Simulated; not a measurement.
# AlBH (quartet): SPW92, PBE, BLYP over a scan of the distance B1–Al2, 6-31G

Aim: run AlBH (quartet) with these functionals over a scan of the distance B1–Al2, and hold them against the top wave-function level at the same points.

Program: an electronic-structure code, Gaussian basis. Level of theory: 6-31G, all electrons in the functionals. These are calculated values, not measurements.

The runs, in order: SPW92, PBE, BLYP, at 1.569 Å; 1.782 Å; 1.941 Å; 2.171 Å; 2.321 Å; 2.720 Å; 3.141 Å; 3.529 Å; 4.184 Å; 5.129 Å; 6.508 Å.

26 further runs of the same task are left out: 22 that didn't finish, 4 set aside as unsound or not needed.

### Step 1. The system

The geometry derives from a PBE0/def2-TZVP stationary point (not a proven minimum). One bond is set to the value named and the two fragments are kept rigid.

3 atoms, charge 0, spin multiplicity 4.

Atoms are counted from 1 here; the program's logs count them from 0.

Bond lengths: B1–Al2 1.941 Å, B1–H3 1.185 Å. Angles: Al2–B1–H3 180.0°.

No dispersion term is added.

The geometry shown and the zero of energy belong to the point 1.941 Å. The yardstick, FCI, and other wave-function levels (R restricted, U unrestricted, valence and pair active spaces) come from earlier runs.

### Step 2. SPW92, 1.569 Å

Input file in.yaml:

```yaml
crystal:
  periodic: [false, false, false]
  atoms:
    - {symbol: B, position_ang: [0.000000, 0.000000, 0.127967]}
    - {symbol: Al, position_ang: [0.000000, 0.000000, -1.441033]}
    - {symbol: H, position_ang: [0.000000, 0.000000, 1.313067]}
basis:
  gaussian: {orbitals: 6-31G}
magnetization: {spin_polarized: true, initial_magnetization: 3}
hamiltonian: {xc: {name: SPW92}}
```

The run is started by

```
$ dft run in.yaml --threads 1 --pin off --events-out ev --progress --plain --max-ram 2393MiB
```

Log (excerpt; [...] marks lines left out):

```text
Functional definition: SPW92
  name "SPW92"
  cite "Dirac, Proc. Camb. Phil. Soc. 26, 376 (1930) doi:10.1017/S0305004100016108"
  cite "Slater, Phys. Rev. 81, 385 (1951) doi:10.1103/PhysRev.81.385"
  cite "Perdew & Wang, Phys. Rev. B 45, 13244 (1992) doi:10.1103/PhysRevB.45.13244"
[...]
296 factors; integrals over basis functions are off by at most 2.2e-4 eV
[...]
mean field -7245.41235176 eV, -266.2639928102 hartree, gradient 3.8e-6 eV, S^2 3.752024; 0 other end points of the search recorded, 0 dependent functions left out
reference -7245.41237846 eV, -266.2639937915 hartree; 11, 8 occupied and 13, 16 virtual orbitals, 296 factors
Total energy: -7245.41237846 eV, -266.2639937915 hartree
```

Wall time 0.43 s (1 thread of Arm Neoverse V1, shared host).

From the report: ⟨S²⟩ of the determinant 3.752 (pure quartet: 3.75).

### Step 3. SPW92, 1.782 Å

Input file in.yaml:

```yaml
crystal:
  periodic: [false, false, false]
  atoms:
    - {symbol: B, position_ang: [0.000000, 0.000000, 0.198967]}
    - {symbol: Al, position_ang: [0.000000, 0.000000, -1.583033]}
    - {symbol: H, position_ang: [0.000000, 0.000000, 1.384067]}
basis:
  gaussian: {orbitals: 6-31G}
magnetization: {spin_polarized: true, initial_magnetization: 3}
hamiltonian: {xc: {name: SPW92}}
```

Same command.

Log (excerpt; [...] marks lines left out):

```text
Functional definition: SPW92
  name "SPW92"
  cite "Dirac, Proc. Camb. Phil. Soc. 26, 376 (1930) doi:10.1017/S0305004100016108"
  cite "Slater, Phys. Rev. 81, 385 (1951) doi:10.1103/PhysRev.81.385"
  cite "Perdew & Wang, Phys. Rev. B 45, 13244 (1992) doi:10.1103/PhysRevB.45.13244"
[...]
296 factors; integrals over basis functions are off by at most 2.4e-4 eV
[...]
mean field -7247.27076290 eV, -266.3322881601 hartree, gradient 1.7e-5 eV, S^2 3.752095; 0 other end points of the search recorded, 0 dependent functions left out
reference -7247.27078958 eV, -266.3322891406 hartree; 11, 8 occupied and 13, 16 virtual orbitals, 296 factors
Total energy: -7247.27078958 eV, -266.3322891406 hartree
```

It took 0.43 s on 1 thread of Arm Neoverse V1, shared host.

From the report: ⟨S²⟩ of the determinant 3.752 (pure quartet: 3.75).

### Step 4. SPW92, 1.941 Å

Input file in.yaml:

```yaml
crystal:
  periodic: [false, false, false]
  atoms:
    - {symbol: B, position_ang: [0.000000, 0.000000, 0.251900]}
    - {symbol: Al, position_ang: [0.000000, 0.000000, -1.688900]}
    - {symbol: H, position_ang: [0.000000, 0.000000, 1.437000]}
basis:
  gaussian: {orbitals: 6-31G}
magnetization: {spin_polarized: true, initial_magnetization: 3}
hamiltonian: {xc: {name: SPW92}}
```

Same command.

Log (excerpt; [...] marks lines left out):

```text
Functional definition: SPW92
  name "SPW92"
  cite "Dirac, Proc. Camb. Phil. Soc. 26, 376 (1930) doi:10.1017/S0305004100016108"
  cite "Slater, Phys. Rev. 81, 385 (1951) doi:10.1103/PhysRev.81.385"
  cite "Perdew & Wang, Phys. Rev. B 45, 13244 (1992) doi:10.1103/PhysRevB.45.13244"
[...]
296 factors; integrals over basis functions are off by at most 2.5e-4 eV
[...]
mean field -7247.61853263 eV, -266.3450684619 hartree, gradient 3.5e-5 eV, S^2 3.752365; 0 other end points of the search recorded, 0 dependent functions left out
reference -7247.61855907 eV, -266.3450694336 hartree; 11, 8 occupied and 13, 16 virtual orbitals, 296 factors
Total energy: -7247.61855907 eV, -266.3450694336 hartree
```

Wall time 0.39 s (1 thread of Arm Neoverse V1, shared host).

From the report: ⟨S²⟩ of the determinant 3.752 (pure quartet: 3.75).

### Step 5. SPW92, 2.171 Å

Input file in.yaml:

```yaml
crystal:
  periodic: [false, false, false]
  atoms:
    - {symbol: B, position_ang: [0.000000, 0.000000, 0.328633]}
    - {symbol: Al, position_ang: [0.000000, 0.000000, -1.842367]}
    - {symbol: H, position_ang: [0.000000, 0.000000, 1.513733]}
basis:
  gaussian: {orbitals: 6-31G}
magnetization: {spin_polarized: true, initial_magnetization: 3}
hamiltonian: {xc: {name: SPW92}}
```

Same command.

Log (excerpt; [...] marks lines left out):

```text
Functional definition: SPW92
  name "SPW92"
  cite "Dirac, Proc. Camb. Phil. Soc. 26, 376 (1930) doi:10.1017/S0305004100016108"
  cite "Slater, Phys. Rev. 81, 385 (1951) doi:10.1103/PhysRev.81.385"
  cite "Perdew & Wang, Phys. Rev. B 45, 13244 (1992) doi:10.1103/PhysRevB.45.13244"
[...]
296 factors; integrals over basis functions are off by at most 2.5e-4 eV
[...]
mean field -7247.38548752 eV, -266.3365042121 hartree, gradient 5.0e-5 eV, S^2 3.753258; 0 other end points of the search recorded, 0 dependent functions left out
reference -7247.38551356 eV, -266.3365051690 hartree; 11, 8 occupied and 13, 16 virtual orbitals, 296 factors
Total energy: -7247.38551356 eV, -266.3365051690 hartree
```

Wall time 0.39 s (1 thread of Arm Neoverse V1, shared host).

From the report: ⟨S²⟩ of the determinant 3.753 (pure quartet: 3.75).

From 1.941 Å: +22.5 kJ/mol.

### Step 6. SPW92, 2.321 Å

Input file in.yaml:

```yaml
crystal:
  periodic: [false, false, false]
  atoms:
    - {symbol: B, position_ang: [0.000000, 0.000000, 0.378633]}
    - {symbol: Al, position_ang: [0.000000, 0.000000, -1.942367]}
    - {symbol: H, position_ang: [0.000000, 0.000000, 1.563733]}
basis:
  gaussian: {orbitals: 6-31G}
magnetization: {spin_polarized: true, initial_magnetization: 3}
hamiltonian: {xc: {name: SPW92}}
```

Launched as before.

Log (excerpt; [...] marks lines left out):

```text
Functional definition: SPW92
  name "SPW92"
  cite "Dirac, Proc. Camb. Phil. Soc. 26, 376 (1930) doi:10.1017/S0305004100016108"
  cite "Slater, Phys. Rev. 81, 385 (1951) doi:10.1103/PhysRev.81.385"
  cite "Perdew & Wang, Phys. Rev. B 45, 13244 (1992) doi:10.1103/PhysRevB.45.13244"
[...]
296 factors; integrals over basis functions are off by at most 2.5e-4 eV
[...]
mean field -7247.02599638 eV, -266.3232931563 hartree, gradient 3.7e-6 eV, S^2 3.754194; 0 other end points of the search recorded, 0 dependent functions left out
reference -7247.02602218 eV, -266.3232941043 hartree; 11, 8 occupied and 13, 16 virtual orbitals, 296 factors
Total energy: -7247.02602218 eV, -266.3232941043 hartree
```

It took 0.39 s on 1 thread of Arm Neoverse V1, shared host.

From the report: ⟨S²⟩ of the determinant 3.754 (pure quartet: 3.75).

From 1.941 Å: +57.2 kJ/mol.

### Step 7. SPW92, 2.720 Å

Input file in.yaml:

```yaml
crystal:
  periodic: [false, false, false]
  atoms:
    - {symbol: B, position_ang: [0.000000, 0.000000, 0.511633]}
    - {symbol: Al, position_ang: [0.000000, 0.000000, -2.208367]}
    - {symbol: H, position_ang: [0.000000, 0.000000, 1.696733]}
basis:
  gaussian: {orbitals: 6-31G}
magnetization: {spin_polarized: true, initial_magnetization: 3}
hamiltonian: {xc: {name: SPW92}}
```

Launched as before.

Log (excerpt; [...] marks lines left out):

```text
Functional definition: SPW92
  name "SPW92"
  cite "Dirac, Proc. Camb. Phil. Soc. 26, 376 (1930) doi:10.1017/S0305004100016108"
  cite "Slater, Phys. Rev. 81, 385 (1951) doi:10.1103/PhysRev.81.385"
  cite "Perdew & Wang, Phys. Rev. B 45, 13244 (1992) doi:10.1103/PhysRevB.45.13244"
[...]
296 factors; integrals over basis functions are off by at most 2.5e-4 eV
[...]
mean field -7245.97734881 eV, -266.2847560688 hartree, gradient 8.3e-5 eV, S^2 3.755787; 3 other end points of the search recorded, 0 dependent functions left out
reference -7245.97737446 eV, -266.2847570116 hartree; 11, 8 occupied and 13, 16 virtual orbitals, 296 factors
Total energy: -7245.97737446 eV, -266.2847570116 hartree
```

It took 1.1 s on 1 thread of Arm Neoverse V1, shared host.

From the report: ⟨S²⟩ of the determinant 3.756 (pure quartet: 3.75).

From 1.941 Å: +158.4 kJ/mol.

### Step 8. SPW92, 3.141 Å

Input file in.yaml:

```yaml
crystal:
  periodic: [false, false, false]
  atoms:
    - {symbol: B, position_ang: [0.000000, 0.000000, 0.651967]}
    - {symbol: Al, position_ang: [0.000000, 0.000000, -2.489033]}
    - {symbol: H, position_ang: [0.000000, 0.000000, 1.837067]}
basis:
  gaussian: {orbitals: 6-31G}
magnetization: {spin_polarized: true, initial_magnetization: 3}
hamiltonian: {xc: {name: SPW92}}
```

Launched as before.

Log (excerpt; [...] marks lines left out):

```text
Functional definition: SPW92
  name "SPW92"
  cite "Dirac, Proc. Camb. Phil. Soc. 26, 376 (1930) doi:10.1017/S0305004100016108"
  cite "Slater, Phys. Rev. 81, 385 (1951) doi:10.1103/PhysRev.81.385"
  cite "Perdew & Wang, Phys. Rev. B 45, 13244 (1992) doi:10.1103/PhysRevB.45.13244"
[...]
296 factors; integrals over basis functions are off by at most 2.6e-4 eV
[...]
mean field -7245.15209250 eV, -266.2544284589 hartree, gradient 4.2e-5 eV, S^2 3.753731; 7 other end points of the search recorded, 0 dependent functions left out
reference -7245.15211837 eV, -266.2544294096 hartree; 11, 8 occupied and 13, 16 virtual orbitals, 296 factors
Total energy: -7245.15211837 eV, -266.2544294096 hartree
```

Run time: 1.2 s. Hardware: 1 thread of Arm Neoverse V1, shared host.

From the report: ⟨S²⟩ of the determinant 3.754 (pure quartet: 3.75).

From 1.941 Å: +238.0 kJ/mol.

### Step 9. SPW92, 3.529 Å

Input file in.yaml:

```yaml
crystal:
  periodic: [false, false, false]
  atoms:
    - {symbol: B, position_ang: [0.000000, 0.000000, 0.781300]}
    - {symbol: Al, position_ang: [0.000000, 0.000000, -2.747700]}
    - {symbol: H, position_ang: [0.000000, 0.000000, 1.966400]}
basis:
  gaussian: {orbitals: 6-31G}
magnetization: {spin_polarized: true, initial_magnetization: 3}
hamiltonian: {xc: {name: SPW92}}
```

Same command.

Log (excerpt; [...] marks lines left out):

```text
Functional definition: SPW92
  name "SPW92"
  cite "Dirac, Proc. Camb. Phil. Soc. 26, 376 (1930) doi:10.1017/S0305004100016108"
  cite "Slater, Phys. Rev. 81, 385 (1951) doi:10.1103/PhysRev.81.385"
  cite "Perdew & Wang, Phys. Rev. B 45, 13244 (1992) doi:10.1103/PhysRevB.45.13244"
[...]
296 factors; integrals over basis functions are off by at most 2.6e-4 eV
[...]
mean field -7244.65396591 eV, -266.2361226445 hartree, gradient 5.3e-6 eV, S^2 3.752195; 9 other end points of the search recorded, 0 dependent functions left out
reference -7244.65399189 eV, -266.2361235992 hartree; 11, 8 occupied and 13, 16 virtual orbitals, 296 factors
Total energy: -7244.65399189 eV, -266.2361235992 hartree
```

It took 1.5 s on 1 thread of Arm Neoverse V1, shared host.

From the report: ⟨S²⟩ of the determinant 3.752 (pure quartet: 3.75).

From 1.941 Å: +286.0 kJ/mol.

### Step 10. SPW92, 4.184 Å

Input file in.yaml:

```yaml
crystal:
  periodic: [false, false, false]
  atoms:
    - {symbol: B, position_ang: [0.000000, 0.000000, 0.999633]}
    - {symbol: Al, position_ang: [0.000000, 0.000000, -3.184367]}
    - {symbol: H, position_ang: [0.000000, 0.000000, 2.184733]}
basis:
  gaussian: {orbitals: 6-31G}
magnetization: {spin_polarized: true, initial_magnetization: 3}
hamiltonian: {xc: {name: SPW92}}
```

Same command.

Log (excerpt; [...] marks lines left out):

```text
Functional definition: SPW92
  name "SPW92"
  cite "Dirac, Proc. Camb. Phil. Soc. 26, 376 (1930) doi:10.1017/S0305004100016108"
  cite "Slater, Phys. Rev. 81, 385 (1951) doi:10.1103/PhysRev.81.385"
  cite "Perdew & Wang, Phys. Rev. B 45, 13244 (1992) doi:10.1103/PhysRevB.45.13244"
[...]
296 factors; integrals over basis functions are off by at most 2.6e-4 eV
[...]
mean field -7244.17683176 eV, -266.2185882878 hartree, gradient 2.6e-6 eV, S^2 3.751226; 13 other end points of the search recorded, 0 dependent functions left out
reference -7244.17686008 eV, -266.2185893284 hartree; 11, 8 occupied and 13, 16 virtual orbitals, 296 factors
Total energy: -7244.17686008 eV, -266.2185893284 hartree
```

It took 2.7 s on 1 thread of Arm Neoverse V1, shared host.

From the report: ⟨S²⟩ of the determinant 3.751 (pure quartet: 3.75).

From 1.941 Å: +332.1 kJ/mol.

### Step 11. SPW92, 5.129 Å

Input file in.yaml:

```yaml
crystal:
  periodic: [false, false, false]
  atoms:
    - {symbol: B, position_ang: [0.000000, 0.000000, 1.314633]}
    - {symbol: Al, position_ang: [0.000000, 0.000000, -3.814367]}
    - {symbol: H, position_ang: [0.000000, 0.000000, 2.499733]}
basis:
  gaussian: {orbitals: 6-31G}
magnetization: {spin_polarized: true, initial_magnetization: 3}
hamiltonian: {xc: {name: SPW92}}
```

Same command.

Log (excerpt; [...] marks lines left out):

```text
Functional definition: SPW92
  name "SPW92"
  cite "Dirac, Proc. Camb. Phil. Soc. 26, 376 (1930) doi:10.1017/S0305004100016108"
  cite "Slater, Phys. Rev. 81, 385 (1951) doi:10.1103/PhysRev.81.385"
  cite "Perdew & Wang, Phys. Rev. B 45, 13244 (1992) doi:10.1103/PhysRevB.45.13244"
[...]
296 factors; integrals over basis functions are off by at most 2.6e-4 eV
[...]
mean field -7243.90024790 eV, -266.2084240184 hartree, gradient 8.1e-6 eV, S^2 3.750792; 9 other end points of the search recorded, 0 dependent functions left out
reference -7243.90027767 eV, -266.2084251123 hartree; 11, 8 occupied and 13, 16 virtual orbitals, 296 factors
Total energy: -7243.90027767 eV, -266.2084251123 hartree
```

Run time: 2.9 s. Hardware: 1 thread of Arm Neoverse V1, shared host.

From the report: ⟨S²⟩ of the determinant 3.751 (pure quartet: 3.75).

From 1.941 Å: +358.8 kJ/mol.

### Step 12. SPW92, 6.508 Å

Input file in.yaml:

```yaml
crystal:
  periodic: [false, false, false]
  atoms:
    - {symbol: B, position_ang: [0.000000, 0.000000, 1.774300]}
    - {symbol: Al, position_ang: [0.000000, 0.000000, -4.733700]}
    - {symbol: H, position_ang: [0.000000, 0.000000, 2.959400]}
basis:
  gaussian: {orbitals: 6-31G}
magnetization: {spin_polarized: true, initial_magnetization: 3}
hamiltonian: {xc: {name: SPW92}}
```

The command is unchanged.

Log (excerpt; [...] marks lines left out):

```text
Functional definition: SPW92
  name "SPW92"
  cite "Dirac, Proc. Camb. Phil. Soc. 26, 376 (1930) doi:10.1017/S0305004100016108"
  cite "Slater, Phys. Rev. 81, 385 (1951) doi:10.1103/PhysRev.81.385"
  cite "Perdew & Wang, Phys. Rev. B 45, 13244 (1992) doi:10.1103/PhysRevB.45.13244"
[...]
296 factors; integrals over basis functions are off by at most 2.6e-4 eV
[...]
mean field -7243.79897075 eV, -266.2047021517 hartree, gradient 2.9e-6 eV, S^2 3.750609; 14 other end points of the search recorded, 0 dependent functions left out
reference -7243.79900496 eV, -266.2047034091 hartree; 11, 8 occupied and 13, 16 virtual orbitals, 296 factors
Total energy: -7243.79900496 eV, -266.2047034091 hartree
```

It took 6 s on 1 thread of Arm Neoverse V1, shared host.

From the report: ⟨S²⟩ of the determinant 3.751 (pure quartet: 3.75).

From 1.941 Å: +368.5 kJ/mol.

(Part 1 of 3 ends here.)
